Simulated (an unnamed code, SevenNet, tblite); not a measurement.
**How well does each level of theory give the formation enthalpy of fluorite CdF2?**

Reference value: -2.42 eV/atom (measured, 298 K, no zero-point or thermal correction; as tabulated in Zhang et al. (2018), doi:10.1038/s41524-018-0065-z).

Question: What do GFN2-xTB, SevenNet-0, SevenNet-l3i5, LDA, PBE, PBEsol, PBE-D3(BJ), PBE-D4, rVV10, r²SCAN, HSE06, PBE0 give, and how far is each from the reference?

Answer: 
```json
[
 {"level (code)": "GFN2-xTB (tblite)", "value (eV/atom)": "-2.741 ± 0.008", "difference (eV/atom)": "-0.321"},
 {"level (code)": "SevenNet-0", "value (eV/atom)": "-2.157", "difference (eV/atom)": "+0.263"},
 {"level (code)": "SevenNet-l3i5", "value (eV/atom)": "-2.233", "difference (eV/atom)": "+0.187"},
 {"level (code)": "LDA (unnamed code)", "value (eV/atom)": "-2.357", "difference (eV/atom)": "+0.063"},
 {"level (code)": "PBE (unnamed code)", "value (eV/atom)": "-2.175", "difference (eV/atom)": "+0.245"},
 {"level (code)": "PBEsol (unnamed code)", "value (eV/atom)": "-2.171", "difference (eV/atom)": "+0.249"},
 {"level (code)": "PBE-D3(BJ) (unnamed code)", "value (eV/atom)": "-2.189", "difference (eV/atom)": "+0.231"},
 {"level (code)": "PBE-D4 (unnamed code)", "value (eV/atom)": "-2.210", "difference (eV/atom)": "+0.210"},
 {"level (code)": "rVV10 (unnamed code)", "value (eV/atom)": "-2.326", "difference (eV/atom)": "+0.094"},
 {"level (code)": "r²SCAN (unnamed code)", "value (eV/atom)": "-2.496", "difference (eV/atom)": "-0.076"},
 {"level (code)": "HSE06 (unnamed code)", "value (eV/atom)": "-2.316", "difference (eV/atom)": "+0.104"},
 {"level (code)": "PBE0 (unnamed code)", "value (eV/atom)": "-2.329", "difference (eV/atom)": "+0.091"}
]
```

Leaving aside SevenNet-0 (doubt noted below), SevenNet-l3i5 (doubt noted below): The smallest printed differences are those of LDA (+0.063 eV/atom) and r²SCAN (-0.076 eV/atom). But a second code gives formation enthalpies about 0.08 eV per F atom lower than the unnamed code's, which is comparable in size to these differences, so no nearest level is named. Farthest off among them: GFN2-xTB (-0.321 eV/atom).

The reference isn't brought to a static lattice, while the calculations are for one, so the differences are not the levels' errors alone.  The ± on the GFN2-xTB value is a rough bar: the change against a smaller supercell of the metal Cd. GFN2-xTB: the method was fitted mainly to molecules, and its cell for the reference metal Cd lies far from the real one. GFN2-xTB: the run uses a supercell at the zone centre in place of a k mesh. SevenNet-0, SevenNet-l3i5: a reference is a gas molecule, outside the model's training data. HSE06, PBE0: exact exchange on metals is sensitive to the k mesh and can open a false gap. Values are at the level's own equilibrium cell; PBE0 at the r²SCAN cell. The unnamed code's density-functional and Hartree–Fock values are scalar-relativistic unless marked +SOC, with PAW data made under PBE.

Machine-learned potentials (SevenNet-0, SevenNet-l3i5) are trained on DFT data: a solid inside that data is no test of them.

Differences are worked out from the printed values.

The unnamed code is a first-principles code.
